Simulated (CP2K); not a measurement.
# C3H6O (oxetane) at BLYP-D3(BJ)/DZVP-MOLOPT-SR-GTH (core potential)

What is the vertical singlet–triplet gap of C3H6O (oxetane) at BLYP-D3(BJ)/DZVP-MOLOPT-SR-GTH (core potential)? 

Program for the calculation: CP2K 2026.2.

2 further runs of the same task are left out: 2 set aside as unsound or not needed.

**What was measured.**

NIST CCCBDB quotes, for the gas: dipole moment 1.94 D.

The results are compared with them further down.

### 1 The molecule

C3H6O has 10 atoms, charge 0, and is taken as a singlet. As SMILES, `C1COC1`. Geometry: relaxed at PBE0-D4/def2-TZVP.

Bond lengths: C1–C2 1.532 Å, C2–O3 1.434 Å, C1–C4 1.532 Å, O3–C4 1.434 Å, C1–H5 1.089 Å, C1–H6 1.089 Å, C2–H7 1.095 Å, C2–H8 1.095 Å, C4–H9 1.095 Å, C4–H10 1.095 Å. Some angles: C1–C2–O3 91.9°, C2–C1–C4 84.4°, C2–O3–C4 91.7°, C1–C4–O3 91.9°, C1–C2–H7 115.7°, C1–C2–H8 115.8°, O3–C2–H7 111.7°, O3–C2–H8 111.8°, C2–C1–H5 115.3°, C2–C1–H6 115.5°.

### 2 The energy at BLYP-D3(BJ)/DZVP-MOLOPT-SR-GTH (core potential)

mol.inp

```
&GLOBAL
 PROJECT_NAME mol
 RUN_TYPE ENERGY
 PRINT_LEVEL MEDIUM
&END

&FORCE_EVAL
 METHOD Quickstep
 &DFT
  BASIS_SET_FILE_NAME BASIS_MOLOPT
  POTENTIAL_FILE_NAME GTH_POTENTIALS
  ! Quickstep
  &QS
   METHOD GPW
   EPS_DEFAULT 1.0E-10
  &END
  ! real-space grids
  &MGRID
   CUTOFF 400
   REL_CUTOFF 50
   NGRIDS 4
  &END
  &POISSON
   PERIODIC NONE
   POISSON_SOLVER MULTIPOLE
  &END
  &SCF
   SCF_GUESS ATOMIC
   EPS_SCF 1.0E-06
   MAX_SCF 80
   ADDED_MOS 10
   &DIAGONALIZATION
    ALGORITHM STANDARD
   &END
   &MIXING
    METHOD BROYDEN_MIXING
    ALPHA 0.4
    NBUFFER 8
   &END
  &END
  &XC
   &XC_FUNCTIONAL BLYP
   &END
   &VDW_POTENTIAL
    POTENTIAL_TYPE PAIR_POTENTIAL
    &PAIR_POTENTIAL
     TYPE DFTD3(BJ)
     PARAMETER_FILE_NAME dftd3.dat
     REFERENCE_FUNCTIONAL BLYP
     R_CUTOFF 15
    &END
   &END
  &END
  ! extra output
  &PRINT
   &MOMENTS
    PERIODIC F
    REFERENCE COM
    MAX_MOMENT 1
   &END
   &MO ON
    ENERGIES T
    OCCUPATION_NUMBERS T
    NDIGITS 6
    &EACH
     QS_SCF 0
    &END
    ADD_LAST NUMERIC
   &END
   &HIRSHFELD OFF
   &END
  &END
 &END
 ! atoms, cell and kinds
 &SUBSYS
  &CELL
   ABC 9.6 9.6 9
   PERIODIC NONE
  &END
  &COORD
   C     -0.599130     0.517750    -0.075190
   C     -0.419380    -0.997090     0.061270
   O      1.008280    -0.871970     0.109830
   C      0.930030     0.555770     0.001820
   H     -1.025190     0.851830    -1.020120
   H     -1.121860     1.003500     0.747450
   H     -0.819130    -1.441330     0.978800
   H     -0.745780    -1.595590    -0.795340
   H      1.348230     1.052830     0.883310
   H      1.443940     0.924300    -0.891830
  &END
  &TOPOLOGY
   &CENTER_COORDINATES
   &END
  &END
  &KIND C
   BASIS_SET DZVP-MOLOPT-SR-GTH-q4
   POTENTIAL GTH-BLYP-q4
  &END
  &KIND O
   BASIS_SET DZVP-MOLOPT-SR-GTH-q6
   POTENTIAL GTH-BLYP-q6
  &END
  &KIND H
   BASIS_SET DZVP-MOLOPT-SR-GTH-q1
   POTENTIAL GTH-BLYP-q1
  &END
 &END
&END
```

Run with:

```
$ OMP_NUM_THREADS=1 cp2k.psmp mol.inp > mol.out
```

Log:

```text
CP2K| version string:                                       CP2K version 2026.2
[...]
 GLOBAL| Method name                                                        CP2K
[...]
 GLOBAL| Run type                                                         ENERGY
[...]
 DFT| Spin restricted Kohn-Sham (RKS) calculation                            RKS
 DFT| Multiplicity                                                             1
[...]
 DFT| Charge                                                                   0
[...]
 FUNCTIONAL| BECKE88:
 FUNCTIONAL| LYP:
[...]
 QS| Method:                                                                 GPW
[...]
 QS| Density cutoff [a.u.]:                                                200.0
[...]
 QS| Relative density cutoff [a.u.]:                                        25.0
[...]
                             - Atoms:                                         10
[...]
                             - Spherical basis functions:                     82
[...]
 Number of electrons:                                                         24
[...]
     1 NoMix/Diag. 0.40E+00    0.7     0.90142571       -35.6958466119 -3.57E+01
[...]
    15 Broy./Diag. 0.40E+00    0.9     0.00000098       -36.5302024929  3.45E-06
  *** SCF run converged in    15 steps ***
[...]
  Overlap energy of the core charge distribution:               0.00000171361864
  Self energy of the core charge distribution:                -90.23547922297698
  Core Hamiltonian energy:                                     27.74036575534662
  Hartree energy:                                              36.83357233825299
  Exchange-correlation energy:                                -10.85656521111098
  Dispersion energy:                                           -0.01209786604970
  Total energy:                                               -36.53020249291941
[...]
                     Mulliken Population Analysis
 #  Atom  Element  Kind  Atomic population                           Net charge
       1     C        1          4.139913                             -0.139913
       2     C        1          4.023506                             -0.023506
       3     O        2          6.223233                             -0.223233
       4     C        1          4.023534                             -0.023534
       5     H        3          0.931784                              0.068216
       6     H        3          0.931942                              0.068058
       7     H        3          0.931477                              0.068523
       8     H        3          0.931527                              0.068473
       9     H        3          0.931494                              0.068506
      10     H        3          0.931590                              0.068410
 # Total charge                             24.000000                 -0.000000
[...]
  Dipole moment [Debye]
    X= -0.1395677E+01 Y=  0.1205047E+01 Z= -0.1495413E+00  Total=      1.8499769
 ENERGY| Total FORCE_EVAL ( QS ) energy [hartree]            -36.530202492919415
[...]
```

It took 15 s on 1 thread of Arm Neoverse V2, shared host; peak memory 1.3 GiB.

### 3 The triplet at the same level

gas.inp

```
&FORCE_EVAL
  METHOD Quickstep
  &DFT
    BASIS_SET_FILE_NAME BASIS_MOLOPT
    POTENTIAL_FILE_NAME GTH_POTENTIALS
    CHARGE 0
    MULTIPLICITY 3
    LSD T
    &QS
      METHOD GPW
      EPS_DEFAULT 1.0E-10
    &END QS
    &MGRID
      CUTOFF 400
      REL_CUTOFF 50
      NGRIDS 4
    &END MGRID
    &POISSON
      PERIODIC NONE
      POISSON_SOLVER MULTIPOLE
    &END POISSON
    &SCF
      SCF_GUESS ATOMIC
      EPS_SCF 1.0E-06
      MAX_SCF 40
      &OT ON
        MINIMIZER DIIS
        PRECONDITIONER FULL_ALL
      &END OT
      &OUTER_SCF
        EPS_SCF 1.0E-06
        MAX_SCF 10
      &END OUTER_SCF
    &END SCF
    &XC
      &XC_FUNCTIONAL BLYP
      &END XC_FUNCTIONAL
      &VDW_POTENTIAL
        POTENTIAL_TYPE PAIR_POTENTIAL
        &PAIR_POTENTIAL
          TYPE DFTD3(BJ)
          PARAMETER_FILE_NAME dftd3.dat
          REFERENCE_FUNCTIONAL BLYP
          R_CUTOFF 15
        &END PAIR_POTENTIAL
      &END VDW_POTENTIAL
    &END XC
    &PRINT
      &MOMENTS
        PERIODIC F
        REFERENCE COM
        MAX_MOMENT 1
      &END MOMENTS
      &MO_CUBES
        NLUMO 3
        NHOMO -1
        WRITE_CUBE F
      &END MO_CUBES
      &HIRSHFELD OFF
      &END HIRSHFELD
    &END PRINT
  &END DFT
  &SUBSYS
    &CELL
      ABC [angstrom] 9.6 9.6 9
      PERIODIC NONE
    &END CELL
    &COORD
      C     -0.599130     0.517750    -0.075190
      C     -0.419380    -0.997090     0.061270
      O      1.008280    -0.871970     0.109830
      C      0.930030     0.555770     0.001820
      H     -1.025190     0.851830    -1.020120
      H     -1.121860     1.003500     0.747450
      H     -0.819130    -1.441330     0.978800
      H     -0.745780    -1.595590    -0.795340
      H      1.348230     1.052830     0.883310
      H      1.443940     0.924300    -0.891830
    &END COORD
    &TOPOLOGY
      &CENTER_COORDINATES
      &END CENTER_COORDINATES
    &END TOPOLOGY
    &KIND C
      BASIS_SET DZVP-MOLOPT-SR-GTH-q4
      POTENTIAL GTH-BLYP-q4
    &END KIND
    &KIND O
      BASIS_SET DZVP-MOLOPT-SR-GTH-q6
      POTENTIAL GTH-BLYP-q6
    &END KIND
    &KIND H
      BASIS_SET DZVP-MOLOPT-SR-GTH-q1
      POTENTIAL GTH-BLYP-q1
    &END KIND
  &END SUBSYS
&END FORCE_EVAL

&GLOBAL
  PROJECT gas
  RUN_TYPE ENERGY
  PRINT_LEVEL MEDIUM
&END GLOBAL
```

Run with:

```
$ OMP_NUM_THREADS=1 cp2k.psmp -i gas.inp > gas.out 2>&1
```

Log (excerpt; [...] marks lines left out):

```text
CP2K| version string:                                       CP2K version 2026.2
[...]
 GLOBAL| Method name                                                        CP2K
[...]
 GLOBAL| Run type                                                         ENERGY
[...]
 DFT| Spin unrestricted (spin-polarized) Kohn-Sham calculation               UKS
 DFT| Multiplicity                                                             3
[...]
 DFT| Charge                                                                   0
[...]
 FUNCTIONAL| BECKE88:
 FUNCTIONAL| LYP:
[...]
 QS| Method:                                                                 GPW
[...]
 QS| Density cutoff [a.u.]:                                                200.0
[...]
 QS| Relative density cutoff [a.u.]:                                        25.0
[...]
                             - Atoms:                                         10
[...]
                             - Spherical basis functions:                     82
[...]
 Number of electrons:                                                         13
[...]
     1 OT DIIS     0.15E+00    1.4     0.09528888       -34.1245597451 -3.41E+01
[...]
     3 OT DIIS     0.15E+00    1.5     0.00000043       -36.2859921463 -1.27E-09
  *** SCF run converged in     3 steps ***
[...]
  Overlap energy of the core charge distribution:               0.00000171361864
  Self energy of the core charge distribution:                -90.23547922297698
  Core Hamiltonian energy:                                     27.82285582003681
  Hartree energy:                                              36.93769617157919
  Exchange-correlation energy:                                -10.79896876255382
  Dispersion energy:                                           -0.01209786604970
  Total energy:                                               -36.28599214634586
[...]
                     Mulliken Population Analysis
 #  Atom  Element  Kind  Atomic population (alpha,beta) Net charge  Spin moment
       1     C        1         2.129472     2.042671    -0.172143     0.086801
       2     C        1         2.260835     1.875137    -0.135971     0.385698
       3     O        2         3.305678     2.611316     0.083006     0.694362
[...]
  Dipole moment [Debye]
    X= -0.4765235E+00 Y=  0.4073795E+00 Z= -0.3942980E-01  Total=      0.6281619
[...]
 HOMO - LUMO gap [eV] :    1.890347
 ENERGY| Total FORCE_EVAL ( QS ) energy [hartree]            -36.285992146345862
[...]
```

Run time: 68 s. Hardware: 1 thread of Arm Neoverse V2, shared host; peak memory 0.95 GiB.

### 4 Summary of results

At BLYP-D3(BJ)/DZVP-MOLOPT-SR-GTH (core potential):

```
                                        quantity          value
                           singlet: total energy   -36.53020 Eh
                          singlet: dipole moment         1.85 D
                            singlet: HOMO energy       -5.36 eV
                            singlet: LUMO energy        1.43 eV
                          singlet: HOMO–LUMO gap        6.79 eV
                      singlet: dispersion energy  -31.76 kJ/mol
                           triplet: total energy   -36.28599 Eh
                          triplet: dipole moment         0.63 D
     triplet: HOMO energy (highest over α and β)        0.74 eV
                      triplet: dispersion energy  -31.76 kJ/mol
                                   triplet: ⟨S²⟩          2.004
vertical energy of the triplet above the singlet       6.645 eV
```

What this shows: At this shape the triplet lies 6.65 eV (641 kJ/mol) above the singlet. At BLYP-D3(BJ)/DZVP-MOLOPT-SR-GTH: Experiment gives 1.94 D for the dipole moment (NIST CCCBDB), so the computed value is 0.09 D (5 %) too low.
